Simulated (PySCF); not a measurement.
# 1,3,5-Triazine (C3H3N3): NMR shifts, spin-spin couplings and electronic excitations in gas and solvents, part 3 of 3

PySCF 2.14.0. Atoms count from 0.

## 12. Ultraviolet spectrum: PBE0/aug-cc-pVTZ

What the job is given:

```
{"job": {"kind": "uv", "xc": "PBE0", "basis": "aug-cc-pVTZ", "ip": false, "dynamic": true}, "charge": 0, "multiplicity": 1}
C      0.955326    -0.065058     0.486800
N     -0.161675    -0.724007     0.766292
C     -1.101666    -0.619827    -0.164207
N     -1.001170     0.064839    -1.296057
C      0.164013     0.678236    -1.458219
N      1.180410     0.652835    -0.606021
H      1.757704    -0.118249     1.218060
H     -2.037885    -1.141238     0.017469
H      0.297437     1.253659    -2.370712
```

Level: TDDFT PBE0/aug-cc-pVTZ, vertical, gas phase, core orbitals frozen in the response.

The log of the run:

```text
coarse grid: 8304 points
cycle   1  E = -280.1059880631  dE =  1.188e+00  |g| = 4.296e-01  |ddm| = 6.697e+00
cycle   2  E = -280.0715510959  dE =  3.444e-02  |g| = 6.191e-01  |ddm| = 1.292e+00
cycle   3  E = -280.1468445706  dE = -7.529e-02  |g| = 3.384e-02  |ddm| = 7.440e-01
cycle   4  E = -280.1470388133  dE = -1.942e-04  |g| = 1.157e-02  |ddm| = 5.754e-02
cycle   5  E = -280.1470625338  dE = -2.372e-05  |g| = 2.777e-03  |ddm| = 1.525e-02
cycle   6  E = -280.1470643603  dE = -1.826e-06  |g| = 7.119e-04  |ddm| = 5.483e-03
final grid: 82720 points
cycle   7  E = -280.1413736527  dE = -5.741e-05  |g| = 5.366e-03  |ddm| = 2.478e-01
cycle   8  E = -280.1413733275  dE =  3.252e-07  |g| = 5.569e-03  |ddm| = 1.798e-02
cycle   9  E = -280.1413798138  dE = -6.486e-06  |g| = 9.514e-04  |ddm| = 8.156e-03
cycle  10  E = -280.1413799846  dE = -1.708e-07  |g| = 3.266e-04  |ddm| = 1.668e-03
cycle  11  E = -280.1413800046  dE = -2.006e-08  |g| = 9.159e-05  |ddm| = 4.190e-04
cycle  12  E = -280.1413800059  dE = -1.246e-09  |g| = 4.969e-05  |ddm| = 1.555e-04
cycle  13  E = -280.1413800065  dE = -5.698e-10  |g| = 6.063e-06  |ddm| = 5.993e-05
converged SCF energy = -280.1413800065

Static polarisability (au): isotropic 51.549, principal 33.065 60.789 60.794

Singlet excitations
state   eV       nm        f      main configurations
  1   4.5930    269.9   0.00000   H->L 0.51, H-1->L+1 0.48
  2   4.6642    265.8   0.01233   H->L+1 0.71, H-1->L 0.28
  3   4.6666    265.7   0.00000   H-1->L+1 0.51, H->L 0.48
  4   4.6667    265.7   0.00065   H-1->L 0.71, H->L+1 0.28
  5   6.3619    194.9   0.00000   H-2->L 0.50, H-3->L+1 0.50
  6   7.1139    174.3   0.01020   H->L+2 0.96
  7   7.1155    174.2   0.01021   H-1->L+2 0.96
  8   7.1584    173.2   0.00000   H-2->L+1 0.47, H-3->L 0.47
  9   7.7039    160.9   0.00000   H-4->L 0.88, H-1->L+5 0.09
 10   7.7041    160.9   0.00000   H-4->L+1 0.88, H->L+5 0.09

Triplet excitations (Tamm-Dancoff, eV): 4.0295 4.2249 4.2250 4.4583
```

It took 25 s on 1 thread of AMD EPYC 9R45, shared host; peak memory 1.1 GiB.

Frontier orbitals and where they lie:

| orbital | eV | atoms |
| --- | --- | --- |
| HOMO−3 | -9.77 | N3 28 %, N5 21 %, C0 17 % |
| HOMO−2 | -9.77 | N1 31 %, C4 19 %, N5 14 % |
| HOMO−1 | -8.13 | N3 38 %, N5 29 %, C4 9 % |
| HOMO | -8.13 | N1 43 %, N5 18 %, N3 10 % |
| LUMO | -1.67 | C0 23 %, C2 19 %, N3 18 % |
| LUMO+1 | -1.67 | C4 26 %, N1 19 %, N5 13 % |
| LUMO+2 | -0.01 | H6 27 %, H7 27 %, H8 27 % |

With each of the 10 states as a Gaussian band of 0.4 eV half-width at 1/e, the curve within the window shown has maxima at 266 nm (ε 530), 174 nm (ε 830) L/(mol cm). Beyond the last state computed it falls off for lack of states. The curve at chosen wavelengths:

```tsv
nm	ε (L/mol/cm)
155	6
161	93
167	446
174	825
180	606
186	239
192	57
198	9
205	1
211	0
217	1
223	3
229	15
236	59
242	139
248	258
254	390
260	490
267	524
273	480
279	390
285	285
291	191
298	109
304	62
310	34
```

Ground-state properties from the same run:

| property | computed | measured |
| --- | --- | --- |
| dipole moment (D) | 0.00 | 0.00 |
| polarisability (Å³) | 7.64 | – |
| HOMO–LUMO gap (eV) | 6.46 | – |
| −ε(HOMO) (eV) | 8.13 | – |
| C6 with itself (au) | 1120 | – |

Measured: gas; NIST CCCBDB Release 22 (SRD 101), experimental dipoles.

Measured excitation energies, for comparison:

| state | eV | kind |
| --- | --- | --- |
| 1A_2''(n->pi*) | 4.59 | band maximum or as reported |
| 1A_2'(pi->pi*) | 5.70 | band maximum or as reported |
| 1A_1'(pi->pi*) | 6.86 | band maximum or as reported |
| 1E'(pi->pi*) | 7.76 | band maximum or as reported |

Sources: gas; Loos, Lipparini, Boggio-Pasqua, Scemama, Jacquemin (2019), arXiv:1912.04173, literature columns.

## 13. TDDFT and polarisability: CAM-B3LYP/aug-cc-pVTZ

Settings changed since step 12:

```diff
@@ -1,2 +1,2 @@
-{"job": {"kind": "uv", "xc": "PBE0", "basis": "aug-cc-pVTZ", "ip": false, "dynamic": true}, "charge": 0, "multiplicity": 1}
+{"job": {"kind": "uv", "xc": "CAM-B3LYP", "basis": "aug-cc-pVTZ", "ip": false, "dynamic": false}, "charge": 0, "multiplicity": 1}
 C      0.955326    -0.065058     0.486800
```

Method: TDDFT CAM-B3LYP/aug-cc-pVTZ, vertical, gas phase, core orbitals frozen in the response.

The log of the run:

```text
coarse grid: 8304 points
cycle   1  E = -280.2636752688  dE =  1.322e+00  |g| = 5.328e-01  |ddm| = 6.824e+00
cycle   2  E = -280.2585636528  dE =  5.112e-03  |g| = 6.220e-01  |ddm| = 1.423e+00
cycle   3  E = -280.3287324442  dE = -7.017e-02  |g| = 3.443e-02  |ddm| = 7.504e-01
cycle   4  E = -280.3289966720  dE = -2.642e-04  |g| = 1.793e-02  |ddm| = 8.303e-02
cycle   5  E = -280.3290652052  dE = -6.853e-05  |g| = 4.176e-03  |ddm| = 2.948e-02
cycle   6  E = -280.3290709230  dE = -5.718e-06  |g| = 1.353e-03  |ddm| = 9.078e-03
final grid: 82720 points
cycle   7  E = -280.3322775847  dE = -3.581e-05  |g| = 2.501e-03  |ddm| = 1.696e-01
cycle   8  E = -280.3322781995  dE = -6.148e-07  |g| = 1.887e-03  |ddm| = 1.239e-02
cycle   9  E = -280.3322788899  dE = -6.904e-07  |g| = 3.545e-04  |ddm| = 3.012e-03
cycle  10  E = -280.3322789099  dE = -2.001e-08  |g| = 1.759e-04  |ddm| = 7.609e-04
cycle  11  E = -280.3322789158  dE = -5.923e-09  |g| = 1.959e-05  |ddm| = 2.622e-04
cycle  12  E = -280.3322789159  dE = -8.515e-11  |g| = 8.804e-06  |ddm| = 4.367e-05
converged SCF energy = -280.3322789159

Static polarisability (au): isotropic 51.589, principal 33.290 60.737 60.741

Singlet excitations
state   eV       nm        f      main configurations
  1   4.7860    259.1   0.00000   H->L 0.51, H-1->L+1 0.48
  2   4.8820    254.0   0.00000   H->L+1 0.44, H-1->L 0.41
  3   4.8820    254.0   0.00000   H-1->L+1 0.43, H->L 0.41
  4   4.9105    252.5   0.01476   H-1->L 0.51, H->L+1 0.47
  5   6.3484    195.3   0.00000   H-2->L 0.50, H-3->L+1 0.50
  6   7.1935    172.4   0.00000   H-2->L+1 0.47, H-3->L 0.47
  7   7.3578    168.5   0.01902   H->L+2 0.83
  8   7.3592    168.5   0.01904   H-1->L+2 0.83
  9   7.8600    157.7   0.00001   H-4->L+1 0.78, H->L+5 0.12
 10   7.8600    157.7   0.00001   H-4->L 0.78, H-1->L+5 0.12

Triplet excitations (Tamm-Dancoff, eV): 4.2862 4.4581 4.4583 4.6777
```

Run time: 25 s. Hardware: 1 thread of AMD EPYC 9R45, shared host; peak memory 1.3 GiB.

In short: HOMO -9.61 eV, LUMO -0.55 eV; lowest singlet 4.79 eV.

## 14. Excited states and response: wB97X-D/aug-cc-pVTZ

Settings changed since step 13:

```diff
@@ -1,2 +1,2 @@
-{"job": {"kind": "uv", "xc": "CAM-B3LYP", "basis": "aug-cc-pVTZ", "ip": false, "dynamic": false}, "charge": 0, "multiplicity": 1}
+{"job": {"kind": "uv", "xc": "wB97X-D", "basis": "aug-cc-pVTZ", "ip": true, "dynamic": false}, "charge": 0, "multiplicity": 1}
 C      0.955326    -0.065058     0.486800
```

Method: TDDFT wB97X-D/aug-cc-pVTZ, vertical, gas phase, core orbitals frozen in the response.

The log of the run:

```text
coarse grid: 8304 points
cycle   1  E = -280.2892214975  dE =  1.366e+00  |g| = 5.503e-01  |ddm| = 6.946e+00
cycle   2  E = -280.3030974183  dE = -1.388e-02  |g| = 5.758e-01  |ddm| = 1.593e+00
cycle   3  E = -280.3620369583  dE = -5.894e-02  |g| = 3.348e-02  |ddm| = 7.456e-01
cycle   4  E = -280.3623991096  dE = -3.622e-04  |g| = 1.758e-02  |ddm| = 1.796e-01
cycle   5  E = -280.3624750733  dE = -7.596e-05  |g| = 4.501e-03  |ddm| = 5.411e-02
cycle   6  E = -280.3624834859  dE = -8.413e-06  |g| = 1.518e-03  |ddm| = 2.183e-02
final grid: 82720 points
cycle   7  E = -280.3599196945  dE = -1.730e-04  |g| = 7.790e-03  |ddm| = 3.392e-01
cycle   8  E = -280.3599208975  dE = -1.203e-06  |g| = 7.721e-03  |ddm| = 2.899e-02
cycle   9  E = -280.3599319943  dE = -1.110e-05  |g| = 7.397e-04  |ddm| = 1.092e-02
cycle  10  E = -280.3599321002  dE = -1.059e-07  |g| = 5.065e-04  |ddm| = 2.445e-03
cycle  11  E = -280.3599321552  dE = -5.497e-08  |g| = 1.205e-04  |ddm| = 8.554e-04
cycle  12  E = -280.3599321596  dE = -4.393e-09  |g| = 3.896e-05  |ddm| = 2.380e-04
cycle  13  E = -280.3599321605  dE = -8.899e-10  |g| = 7.969e-06  |ddm| = 1.345e-04
converged SCF energy = -280.3599321605

Static polarisability (au): isotropic 51.659, principal 33.384 60.791 60.802

Singlet excitations
state   eV       nm        f      main configurations
  1   4.7384    261.7   0.00000   H->L 0.50, H-1->L+1 0.48
  2   4.8418    256.1   0.00000   H-1->L+1 0.30, H->L 0.28, H->L+1 0.20
  3   4.8421    256.1   0.00000   H->L+1 0.30, H-1->L 0.28, H-1->L+1 0.20
  4   4.8794    254.1   0.01450   H-1->L 0.50, H->L+1 0.48
  5   6.3546    195.1   0.00000   H-2->L 0.49, H-3->L+1 0.49
  6   7.2155    171.8   0.00000   H-2->L+1 0.47, H-3->L 0.46
  7   7.4639    166.1   0.02588   H->L+2 0.76
  8   7.4653    166.1   0.02589   H-1->L+2 0.76
  9   7.9083    156.8   0.00002   H-4->L 0.46, H-4->L+1 0.35
 10   7.9085    156.8   0.00002   H-4->L+1 0.46, H-4->L 0.35

Triplet excitations (Tamm-Dancoff, eV): 4.2993 4.4504 4.4508 4.6445
Vertical ionisation energy (delta-SCF) = 10.4657 eV
```

Wall time 63 s (1 thread of AMD EPYC 9R45, shared host); peak memory 1.5 GiB.

This run: HOMO -10.04 eV, LUMO 0.15 eV; lowest singlet 4.74 eV.

## 15. Side by side: NMR shifts

Shifts (ppm), means over like atoms, with basis size and wall time:

| run | C0 | H6 | N1 | functions | time |
| --- | --- | --- | --- | --- | --- |
| PBE0/pcSseg-2 | 178.4 | 9.41 | 321.5 | 258 | 13 s |
| KT3/pcSseg-2 | 165.3 | 9.20 | 301.1 | 258 | 19 s |
| wB97X-D/pcSseg-2 | 179.9 | 9.39 | 319.7 | 258 | 16 s |
| B97-2/pcSseg-2 | 175.2 | 9.36 | 313.3 | 258 | 12 s |
| WP04/pcSseg-2 in chloroform | 180.6 | 9.33 | 312.9 | 258 | 12 s |
| wB97X-D/pcSseg-2 in chloroform | 181.6 | 9.47 | 314.8 | 258 | 17 s |

## 16. Run by run: spin-spin couplings

Couplings (Hz), each a mean over the pairs like the one named, with basis size and wall time:

| run | C0–H6 | N1–H6 | C0–H7 | C0–N3 | C0–C2 | C0–N1 | functions | time |
| --- | --- | --- | --- | --- | --- | --- | --- | --- |
| B3LYP/pcJ-2 | 213.5 | -16.3 | 8.9 | -6.9 | -5.6 | 5.1 | 378 | 43 s |
| PBE0/pcJ-2 | 202.3 | -15.2 | 8.8 | -7.0 | -6.6 | 5.2 | 378 | 40 s |
| B97-2/pcJ-2 | 194.9 | -14.8 | 8.4 | -6.9 | -6.3 | 5.0 | 378 | 39 s |
| measured size | 207.5 | – | 8.0 | – | – | – | – | – |

Measured: liquid or solution; F. J. Weigert, PhD thesis, Caltech 1968 (Carbon-13 magnetic resonance spectroscopy).

## 17. Side by side: electronic excitations

Excitations and ground-state properties, with basis size and wall time:

| run | lowest singlet (eV) | brightest (eV) | f | gap (eV) | α (Å³) | μ (D) | functions | time |
| --- | --- | --- | --- | --- | --- | --- | --- | --- |
| PBE0/aug-cc-pVTZ | 4.59 | 4.66 | 0.012 | 6.46 | 7.64 | 0.00 | 345 | 25 s |
| CAM-B3LYP/aug-cc-pVTZ | 4.79 | 7.36 | 0.019 | 9.06 | 7.64 | 0.00 | 345 | 25 s |
| wB97X-D/aug-cc-pVTZ | 4.74 | 7.47 | 0.026 | 10.20 | 7.66 | 0.00 | 345 | 63 s |

Measured dipole: 0.00 D (gas; NIST CCCBDB Release 22 (SRD 101), experimental dipoles).

## 18. Outcome

What follows sums up all 3 parts.

| quantity | value |
| --- | --- |
| point group | D3h |
| rotational constants (main isotopes) | 6.53, 6.53, 3.27 GHz |
| 13C shifts against TMS (PBE0/pcSseg-2, means over atoms taken as alike) | 178.4 ppm |
| 1H shifts against TMS (PBE0/pcSseg-2, means over atoms taken as alike) | 9.41 ppm |
| 15N shifts against NH3 (PBE0/pcSseg-2, means over atoms taken as alike) | 321.5 ppm |
| largest coupling of the table (B3LYP/pcJ-2) | 1J(C,H) C0–H6, 213.5 Hz |
| lowest singlet (PBE0/aug-cc-pVTZ) | 4.59 eV (270 nm), f = 0.000 |
| brightest single state of those computed | state 2, 4.66 eV, f = 0.012 |
| lowest triplet | 4.03 eV |
| range of the shift of N1 (wB97X-D/pcSseg-2 runs) | 314.8 to 319.7 ppm |
| range of J(C0,H6), mean over like pairs | 194.9 to 213.5 Hz |
| range of the lowest singlet | 4.59 to 4.79 eV |

At PBE0/pcSseg-2: Shielding is most anisotropic at N1, N3, N5 (span 532 ppm, paramagnetic term -382 ppm). The lowest singlet, at 4.59 eV, is HOMO→LUMO 0.51, HOMO−1→LUMO+1 0.48 and is dark; of the 10 states computed, the strongest absorption comes from states 6 to 7 together at 7.12 eV. The lowest triplet lies 0.56 eV below the lowest singlet (triplets in Tamm-Dancoff, singlets in full TDDFT). The dipole moment, 0.00 D, compares with 0.00 D measured (one conformer here). The coupling C0–H6, as a mean over pairs of its kind, runs from 194.9 Hz (B97-2/pcJ-2) to 213.5 Hz (B3LYP/pcJ-2). For the 2 measured couplings, PBE0/pcJ-2 misses least (3.0 Hz, 40 s) and B97-2/pcJ-2 most (6.5 Hz, 39 s). One molecule ranks no method: errors cancel, and vibration and temperature are missing from all runs.
